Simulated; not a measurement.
# Computed properties of LaAlO3

LaAlO3:
```xyz
5
Lattice="3.7381 0.0000 0.0000 0.0000 3.7381 0.0000 0.0000 0.0000 3.7381" Properties=species:S:1:pos:R:3 pbc="T T T"
La     1.8691     1.8691     1.8691
Al     0.0000     0.0000     0.0000
O      0.0000     1.8691     0.0000
O      1.8691     0.0000     0.0000
O      0.0000     0.0000     1.8691
```

Space group Pm-3m (No. 221), cubic perovskite; conventional cell a = 3.7381 Å, b = 3.7381 Å, c = 3.7381 Å, α = 90.00°, β = 90.00°, γ = 90.00°.

Method: LDA (plane waves, PAW). Structure relaxed to zero pressure with the same functional. Other levels are named where they apply.

**Cell and energy**

- Volume per atom = 10.45 Å³
- Density = 6.80 g/cm³
- Formation energy from the elements (no fitted shifts) = -3.53 eV/atom

**Electronic structure**

Band gap: 3.52 eV (indirect)
Valence-band maximum: at R
Conduction-band minimum: at Γ
Smallest direct gap on the standard path: 3.57 eV
Electron effective mass, band 1 of 2 at the edge: 0.64 along [100], 0.58 along [110], 0.53 along [111] (mₑ)
Electron effective mass, band 2 of 2 at the edge: 0.45 along [100], 0.48 along [110], 0.53 along [111] (mₑ)

**Mechanics**

- Bulk modulus (Birch–Murnaghan fit) = 223 GPa
- Pressure derivative B′ = 4.2
- Elastic constants (relaxed ions, GPa) = C11 = 387, C12 = 141, C44 = 170
- Mechanical stability = stable (all eigenvalues of C positive)
- Hill bulk and shear moduli = 223 and 149 GPa
- Young's modulus = 366 GPa
- Poisson's ratio = 0.23
- Debye temperature from the elastic constants = 706 K

**Dielectric response**

- Electronic dielectric constant ε∞ (DFPT): 4.82
- Static dielectric constant ε0 (ions relaxed, cell fixed): 30.5
- Born charges (a third of the trace): La +4.47, Al +2.90, O -2.46 e

**Phonons**

* **Highest zone-centre frequency (without LO–TO term)**: 692 cm⁻¹
* **Zone-centre stability**: no imaginary mode at Γ
* **Dynamical stability on the path**: unstable, down to 80i cm⁻¹

Measured values beside these (the calculation is for a static lattice, so differences also hold thermal and zero-point effects unless the basis says static lattice):

| quantity | measured | LDA | basis and source |
|---|---|---|---|
| a (Å) | 3.810 | 3.738 | high temperature; as given in Fedwa El-Mellouhi, Edward N. Brothers, Melissa J. Lucero et al., Physical Review B (2013), arXiv:1211.6371 |

This is a known high-temperature phase of the composition, computed here at zero pressure and temperature. The cell was relaxed with LDA under the symmetry of its start. The references are the lowest solids computed at this level, not always the standard phases (solids in place of the gases). Scalar-relativistic: spin–orbit coupling is off unless named, which matters more the heavier the elements.

Potentials: the earlier of the program's two PAW sets. The files were generated under PBE; for other functionals the program regenerates the frozen cores, and for LDA and PBEsol the local potential too.
